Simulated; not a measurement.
Band gap of chalcopyrite AgInTe₂ at several levels of theory

The reference, 1.04 eV (measured, temperature not stated, not corrected to a static lattice, direct or pseudo-direct at Γ; as tabulated in Ghosh et al. (2024), arXiv:2401.16805), is not set against levels without spin–orbit coupling, which matters for this solid.

```json
[
 {"level (code)": "LDA", "value (eV)": "0.03", "cell (Å³/atom)": "31.88"},
 {"level (code)": "PBE", "value (eV)": "0.05", "cell (Å³/atom)": "35.04"},
 {"level (code)": "PBEsol", "value (eV)": "0.08", "cell (Å³/atom)": "33.01"},
 {"level (code)": "PBE-D3(BJ)", "value (eV)": "0.15", "cell (Å³/atom)": "33.46"},
 {"level (code)": "PBE-D4", "value (eV)": "0.15", "cell (Å³/atom)": "33.38"}
]
```

Computed values are for a static lattice. Spin–orbit coupling is included only where a level's name says +SOC; with heavier elements it mostly lowers gaps and can invert bands.  LDA, PBE, PBEsol, PBE-D3(BJ), PBE-D4: the gap is read on the k mesh or supercell of the run alone and can be too large. Each level is taken at its own relaxed cell. The program's density-functional and Hartree–Fock values are scalar-relativistic unless marked +SOC, with PAW data made under PBE.

The program is an electronic-structure code.
